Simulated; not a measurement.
Results of r²SCAN (plane waves, PAW) for zinc-blende MgTe (metastable phase).

Run with plane-wave cutoff 560 eV, 10×10×10 k mesh, Fermi–Dirac smearing 0.01 eV, scalar-relativistic PAW data made under PBE.

The cell is scaled about its equilibrium volume:

```json
[
 {"V (Å³/atom)": "31.753", "P (GPa)": "2.64", "direct gap at Γ (eV)": "3.412"},
 {"V (Å³/atom)": "32.428", "P (GPa)": "1.67", "direct gap at Γ (eV)": "3.306"},
 {"V (Å³/atom)": "33.104", "P (GPa)": "0.79", "direct gap at Γ (eV)": "3.205"},
 {"V (Å³/atom)": "33.779", "P (GPa)": "0.00", "direct gap at Γ (eV)": "3.107"},
 {"V (Å³/atom)": "34.455", "P (GPa)": "-0.71", "direct gap at Γ (eV)": "3.012"},
 {"V (Å³/atom)": "35.131", "P (GPa)": "-1.35", "direct gap at Γ (eV)": "2.921"},
 {"V (Å³/atom)": "35.806", "P (GPa)": "-1.94", "direct gap at Γ (eV)": "2.833"}
]
```

A straight line through the gaps at Γ against ln V gives a volume deformation potential dE_g(Γ)/d ln V of -4.8 eV: the gap at Γ widens under compression.

Measured, for comparison: band gap 3.67 eV (2 K, zero-point motion not removed; as tabulated in arXiv:1206.3780).

Spin–orbit coupling is not included; with these elements it can move the gap by several tenths of an eV or more.
